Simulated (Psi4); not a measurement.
# A workflow on AlCl (aluminium monochloride)

We compute a structure relaxation (PBE/def2-SVP), then vibrational wavenumbers, then a single-point energy (SCS-MP2/aug-cc-pVDZ), then the excited states (TD-PBE/def2-SVP) of AlCl (aluminium monochloride). 

Program for the calculation: Psi4 1.11.

**The experiment to reproduce.**

From Huber and Herzberg, Constants of Diatomic Molecules, for the gas: bond length 2.13011 Å; harmonic wavenumber 481.3 cm⁻¹.

The runs below are set against these values where they give the same quantity.

### Step 1. The structure to begin with

AlCl: 2 atoms, total charge 0, spin state singlet. SMILES: `[Al][Cl]`. Geometry: the measured bond length. The run starts from this shape.

Bond lengths: Al1–Cl2 2.130 Å.

### Step 2. A geometry optimisation at PBE/def2-SVP (density fitting) (run 1)

File alcl.in:

```
memory 1600 MB

molecule {
  Al
  Cl 1 r2

  r2 = 2.130113
  units angstrom
  symmetry c1
}

set {
  basis        def2-SVP
  geom_maxiter 60
}

optimize('pbe')
```

Launch:

```bash
$ psi4 alcl.in alcl.out -n 1
```

alcl.out:

```text
[...]
  Running in c1 symmetry.
[...]
  Nuclear repulsion =   54.902328448335837
[...]
  Multiplicity = 1
[...]
  Nalpha       = 15
  Nbeta        = 15
[...]
    Number of basis functions: 36
[...]
   @DF-RKS iter   1:  -702.09314144758503   -2.38400e-01   7.29487e-03 DIIS/ADIIS
[...]
   @DF-RKS iter   6:  -702.13176359900990    0.00000e+00   1.12722e-09 DIIS
[...]
    Orbital Energies [Eh]
    ---------------------
    Doubly Occupied:
       1A   -100.617165     2A    -55.406094     3A     -9.153459
       4A     -6.978655     5A     -6.976135     6A     -6.976135
       7A     -3.959273     8A     -2.566491     9A     -2.566491
      10A     -2.561963    11A     -0.720521    12A     -0.358085
      13A     -0.281371    14A     -0.281371    15A     -0.219893
[...]
  @DF-RKS Final Energy:  -702.13176359900990
   => Energetics <=
    Nuclear Repulsion Energy =             54.0839783869631603
    One-Electron Energy =               -1080.2358477523864622
    Two-Electron Energy =                 370.5547175995478710
    DFT Exchange-Correlation Energy =     -46.5346118331343419
    Empirical Dispersion Energy =           0.0000000000000000
    VV10 Nonlocal Energy =                  0.0000000000000000
    Total Energy =                       -702.1317635990099006
[...]
 Multipole Moments:
 ------------------------------------------------------------------------------------
     Multipole            Electronic (a.u.)      Nuclear  (a.u.)        Total (a.u.)
 ------------------------------------------------------------------------------------
 L = 1.  Multiply by 2.5417464519 to convert [e a0] to [Debye]
 Dipole X            :          0.0000000            0.0000000            0.0000000
 Dipole Y            :          0.0000000            0.0000000            0.0000000
 Dipole Z            :         -0.7253862            0.2698463           -0.4555398
 Magnitude           :                                                    0.4555398
[...]
  -Total Gradient:
     Atom            X                  Y                   Z
    ------   -----------------  -----------------  -----------------
       1        0.000000000000    -0.000000000000    -0.000017387846
       2        0.000000000000     0.000000000000    -0.000045598971
[...]
    Final optimized geometry and variables:
    Molecular point group: c1
    Full point group: C_inf_v
    Geometry (in Angstrom), charge = 0, multiplicity = 1:
    AL
    CL            1          r2
    r2        =    2.1623439519
    Psi4 run time: 0:00:04.94
[...]
```

Standard output:

```text
Optimizer: Optimization complete!
```

It took 6 s on 1 thread of Intel Xeon at 2.60GHz (Ice Lake), shared host; peak memory 0.26 GiB.

The path in brief:

```csv
step,energy from the first frame kept (eV),largest force (eV/Å)
0,0.0000,0.4430
1,-0.0059,0.1677
2,-0.0069,0.0124
3,-0.0069,0.0023
```

After the run. Bond lengths: Al1–Cl2 2.162 Å.

### Step 3. The harmonic vibrations at PBE/def2-SVP (density fitting) (run 2)

File input.inp:

```
memory 1600 MB

molecule {
  Al     0.00000000     0.00000000    -0.03437979
  Cl     0.00000000     0.00000000     4.05185816
  units bohr
  symmetry c1
}

set basis def2-SVP
set t 298.15
set rotational_symmetry_number 1

frequency("pbe")
```

Launch:

```bash
$ psi4 -i input.inp -o input.out -n 1
```

input.out:

```text
[...]
  Running in c1 symmetry.
[...]
  Nuclear repulsion =   54.083977170247756
[...]
  Multiplicity = 1
[...]
  Nalpha       = 15
  Nbeta        = 15
[...]
    Number of basis functions: 36
[...]
   @DF-RKS iter   1:  -702.09300586628399   -2.53853e-01   7.31360e-03 ADIIS/DIIS
[...]
   @DF-RKS iter   9:  -702.13176351162895   -2.64890e-11   7.94260e-09 DIIS
[...]
  @DF-RKS Final Energy:  -702.13176351162895
   => Energetics <=
    Nuclear Repulsion Energy =             54.1009400327782330
    One-Electron Energy =               -1080.2689070438555063
    Two-Electron Energy =                 370.5709333794998770
    DFT Exchange-Correlation Energy =     -46.5347298800515077
    Empirical Dispersion Energy =           0.0000000000000000
    VV10 Nonlocal Energy =                  0.0000000000000000
    Total Energy =                       -702.1317635116289466
[...]
 Multipole Moments:
 ------------------------------------------------------------------------------------
     Multipole            Electronic (a.u.)      Nuclear  (a.u.)        Total (a.u.)
 ------------------------------------------------------------------------------------
 L = 1.  Multiply by 2.5417464519 to convert [e a0] to [Debye]
 Dipole X            :          0.0000000            0.0000000            0.0000000
 Dipole Y            :          0.0000000            0.0000000            0.0000000
 Dipole Z            :         -0.7237431            0.2697617           -0.4539814
 Magnitude           :                                                    0.4539814
[...]
  -Total Gradient:
     Atom            X                  Y                   Z
    ------   -----------------  -----------------  -----------------
       1       -0.000000000000    -0.000000000000     0.000150955766
       2       -0.000000000000     0.000000000000    -0.000214052780
[...]
  ==> Harmonic Vibrational Analysis <==
[...]
  Freq [cm^-1]                 477.1987
[...]
  IR activ [km/mol]            94.7465
[...]
  Total E_0, Enthalpy at 0 [K]                                                         -702.13067646 [Eh]
[...]
  Total H, Enthalpy at  298.15 [K]                                                     -702.12713029 [Eh]
[...]
  Total G, Gibbs energy at  298.15 [K]                                                 -702.15300512 [Eh]
[...]
```

The script printed:

```text
Warning: used thermodynamics relations inappropriate for low-frequency modes: ['477.1987']
```

It took 11 s on 1 thread of Intel Xeon at 2.60GHz (Ice Lake), shared host; peak memory 0.25 GiB.

### Step 4. A single-point energy at SCS-MP2/aug-cc-pVDZ (density fitting) (run 3)

File job.inp:

```
memory 1600 mb

molecule molecule1 {
  0 1
  Al
  Cl 1 2.162344
}

set basis aug-cc-pVDZ
set freeze_core true

result, w = energy("scs-mp2", return_wfn=True)
```

Launch:

```bash
$ psi4 -i job.inp -o job.out -n 1
```

job.out:

```text
[...]
  Running in c2v symmetry.
[...]
  Nuclear repulsion =   54.083977183126272
[...]
  Multiplicity = 1
[...]
  Nalpha       = 15
  Nbeta        = 15
[...]
    Number of basis functions: 54
[...]
   @RHF iter   1:  -701.47265589950393   -5.62034e-01   5.06096e-03 DIIS/ADIIS
[...]
   @RHF iter  10:  -701.48920992819797   -4.54747e-13   2.09595e-09 DIIS
[...]
    Orbital Energies [Eh]
    ---------------------
    Doubly Occupied:
       1A1  -104.808304     2A1   -58.530267     3A1   -10.536444
       4A1    -8.002976     1B2    -8.001270     1B1    -8.001270
       5A1    -4.937227     2B2    -3.245700     2B1    -3.245700
       6A1    -3.245653     7A1    -1.066143     8A1    -0.544651
       3B1    -0.457544     3B2    -0.457544     9A1    -0.333750
[...]
  @RHF Final Energy:  -701.48920992819797
   => Energetics <=
    Nuclear Repulsion Energy =             54.0839771831262723
    One-Electron Energy =               -1080.3174914397216071
    Two-Electron Energy =                 324.7443043283973338
    Total Energy =                       -701.4892099281979654
[...]
 Multipole Moments:
 ------------------------------------------------------------------------------------
     Multipole            Electronic (a.u.)      Nuclear  (a.u.)        Total (a.u.)
 ------------------------------------------------------------------------------------
 L = 1.  Multiply by 2.5417464519 to convert [e a0] to [Debye]
 Dipole X            :          0.0000000            0.0000000            0.0000000
 Dipole Y            :          0.0000000            0.0000000            0.0000000
 Dipole Z            :         -0.9563378            0.2698463           -0.6864915
 Magnitude           :                                                    0.6864915
[...]
	SCS-MP2 Total Energy (a.u.)        :  -701.67854130118531
	SOS-MP2 Total Energy (a.u.)        :  -701.66275348519002
	SCSN-MP2 Total Energy (a.u.)       :  -701.57256959665312
[...]
	SOS-PI-MP2 Total Energy (a.u.)     :  -701.69167741135539
[...]
	MP2 Total Energy (a.u.)            :  -701.68119300701051
[...]
```

It took 4.8 s on 1 thread of Intel Xeon at 2.60GHz (Ice Lake), shared host; peak memory 0.33 GiB.

### Step 5. The vertical excitations at TD-PBE/def2-SVP (density fitting, save jk yes) (run 4)

File alcl.xyz:

```xyz
2
AlCl
Al     0.000000     0.000000    -0.018193
Cl     0.000000     0.000000     2.144151
```

File run.py:

```python
import psi4

psi4.set_memory(1600000000)
psi4.set_num_threads(1)
psi4.core.set_output_file('psi4.out', False)

with open('alcl.xyz') as f:
    atoms = ''.join(f.readlines()[2:])
m = psi4.geometry('0 1\n' + atoms + '')

psi4.set_options({
    'basis': 'def2-SVP',
    'save_jk': True,
})

from psi4.driver.procrouting.response.scf_response import tdscf_excitations
E, wfn = psi4.energy("pbe", molecule=m, return_wfn=True)
states = tdscf_excitations(wfn, states=4, tda=False)
for k, s in enumerate(states, 1):
    print(f"root {k}: {s['EXCITATION ENERGY'] * 27.211386:.4f} eV  f = {s['OSCILLATOR STRENGTH (LEN)']:.4f}  {s['SYMMETRY']}")
print(f'pbe energy: {E:.10f} Eh')
for k, v in sorted(psi4.core.scalar_variables().items()):
    print(f'{k:45s} {v:18.10f}')
```

Launch:

```bash
$ python run.py
```

psi4.out:

```text
[...]
  Running in c2v symmetry.
[...]
  Nuclear repulsion =   54.083977183126287
[...]
  Multiplicity = 1
[...]
  Nalpha       = 15
  Nbeta        = 15
[...]
    Number of basis functions: 36
[...]
   @DF-RKS iter   1:  -702.09300586634527   -2.53853e-01   1.23297e-02 ADIIS/DIIS
[...]
   @DF-RKS iter   8:  -702.13176359876309   -1.24567e-09   2.37572e-07 DIIS
[...]
    Orbital Energies [Eh]
    ---------------------
    Doubly Occupied:
       1A1  -100.617165     2A1   -55.406094     3A1    -9.153459
       4A1    -6.978656     1B1    -6.976135     1B2    -6.976135
       5A1    -3.959273     2B1    -2.566491     2B2    -2.566491
       6A1    -2.561963     7A1    -0.720521     8A1    -0.358085
       3B2    -0.281371     3B1    -0.281371     9A1    -0.219893
[...]
  @DF-RKS Final Energy:  -702.13176359876309
   => Energetics <=
    Nuclear Repulsion Energy =             54.0839771831262865
    One-Electron Energy =               -1080.2359014712892531
    Two-Electron Energy =                 370.5547762900865791
    DFT Exchange-Correlation Energy =     -46.5346156006866707
    Empirical Dispersion Energy =           0.0000000000000000
    VV10 Nonlocal Energy =                  0.0000000000000000
    Total Energy =                       -702.1317635987630865
[...]
 Multipole Moments:
 ------------------------------------------------------------------------------------
     Multipole            Electronic (a.u.)      Nuclear  (a.u.)        Total (a.u.)
 ------------------------------------------------------------------------------------
 L = 1.  Multiply by 2.5417464519 to convert [e a0] to [Debye]
 Dipole X            :          0.0000000            0.0000000            0.0000000
 Dipole Y            :          0.0000000            0.0000000            0.0000000
 Dipole Z            :         -0.7253874            0.2698463           -0.4555411
 Magnitude           :                                                    0.4555411
[...]
**********                               WARNING                                **********
**********       The names of excited state variables changed between 1.5       **********
[...]
                                    Excitation Energy         Total Energy        Oscillator Strength             Rotatory Strength
[...]
Excited State    1 (1 B1):   0.16935 au   269.05 nm f = 0.1745
[...]
Excited State    2 (1 B2):   0.16935 au   269.05 nm f = 0.1745
[...]
Excited State    3 (1 A2):   0.19747 au   230.73 nm f = 0.0000
[...]
Excited State    4 (1 A1):   0.20070 au   227.02 nm f = 0.0000
[...]
```

The script printed:

```text
root 1: 4.6082 eV  f = 0.1745  B1
root 2: 4.6082 eV  f = 0.1745  B2
root 3: 5.3735 eV  f = 0.0000  A2
root 4: 5.4614 eV  f = 0.0000  A1
pbe energy: -702.1317635988 Eh
CURRENT ENERGY                                   -702.1317635988
CURRENT REFERENCE ENERGY                         -702.1317635988
DD SOLVATION ENERGY                                 0.0000000000
DFT FUNCTIONAL TOTAL ENERGY                      -702.1317635988
DFT TOTAL ENERGY                                 -702.1317635988
DFT VV10 ENERGY                                     0.0000000000
DFT XC ENERGY                                     -46.5346156007
GRID ELECTRONS ALPHA                               14.9999983380
GRID ELECTRONS BETA                                14.9999983380
GRID ELECTRONS TOTAL                               29.9999966759
NUCLEAR REPULSION ENERGY                           54.0839771831
ONE-ELECTRON ENERGY                             -1080.2359014713
PCM POLARIZATION ENERGY                             0.0000000000
PE ENERGY                                           0.0000000000
SCF ITERATION ENERGY                             -702.1317635988
SCF ITERATIONS                                      8.0000000000
SCF TOTAL ENERGY                                 -702.1317635988
TWO-ELECTRON ENERGY                               370.5547762901
XC GRID RADIAL POINTS                              75.0000000000
XC GRID SPHERICAL POINTS                          302.0000000000
XC GRID TOTAL POINTS                            42654.0000000000
```

Run time: 4.5 s. Hardware: 1 thread of Intel Xeon at 2.60GHz (Ice Lake), shared host; peak memory 0.23 GiB.

The roots found:

```csv
excited state,energy (eV),strength,label
1,4.608,0.1745,B1 1
2,4.608,0.1745,B2 1
3,5.374,0.0000,A2 1
4,5.461,0.0000,A1 1
```

### Step 6. Summary of results

| quantity | value |
| --- | --- |
| run 1, PBE/def2-SVP: total energy at the end | -702.13176 Eh |
| run 1, PBE/def2-SVP: dipole moment | 1.16 D |
| run 1, PBE/def2-SVP: HOMO energy | -5.98 eV |
| run 1, PBE/def2-SVP: LUMO energy | -2.28 eV |
| run 1, PBE/def2-SVP: HOMO–LUMO gap | 3.70 eV |
| run 1, PBE/def2-SVP: bond length | 2.162 Å |
| run 2, PBE/def2-SVP: harmonic wavenumber | 477 cm⁻¹ |
| run 2, PBE/def2-SVP: zero-point energy | 2.9 kJ/mol |
| run 2, PBE/def2-SVP: ideal-gas entropy at 298.15 K (symmetry number 1 as used) | 54.5 cal/(mol K) |
| run 3, SCS-MP2/aug-cc-pVDZ: total energy | -701.67854 Eh |
| run 3, SCS-MP2/aug-cc-pVDZ: HOMO energy (Hartree–Fock orbitals) | -9.08 eV |
| run 3, SCS-MP2/aug-cc-pVDZ: LUMO energy (Hartree–Fock orbitals) | 0.45 eV |
| run 3, SCS-MP2/aug-cc-pVDZ: HOMO–LUMO gap (Hartree–Fock orbitals) | 9.53 eV |
| run 3, SCS-MP2/aug-cc-pVDZ: correlation energy (10 core orbitals frozen) | -189.3 mEh |
| run 4, TD-PBE/def2-SVP: ground-state or mean-field energy | -702.13176 Eh |
| run 4, TD-PBE/def2-SVP: dipole moment (PBE Kohn–Sham density) | 1.16 D |
| run 4, TD-PBE/def2-SVP: HOMO energy (PBE Kohn–Sham orbitals) | -5.98 eV |
| run 4, TD-PBE/def2-SVP: LUMO energy (PBE Kohn–Sham orbitals) | -2.28 eV |
| run 4, TD-PBE/def2-SVP: HOMO–LUMO gap (PBE Kohn–Sham orbitals) | 3.70 eV |
| run 4, TD-PBE/def2-SVP: lowest excitation energy | 4.61 eV |

What this shows: The optimisation (run 1, PBE/def2-SVP) took 4 steps and changed the energy by -0.007 eV. The one mode (run 2, PBE/def2-SVP) is real, so the shape is a minimum at this level. At PBE/def2-SVP: Experiment gives 481 cm⁻¹ for the harmonic wavenumber (Huber and Herzberg, Constants of Diatomic Molecules), so the computed value is 4 cm⁻¹ (0.9 %) too low. The brightest of the 4 transitions from the ground state lies at 4.61 eV (269 nm, f = 0.349, degenerate roots summed).
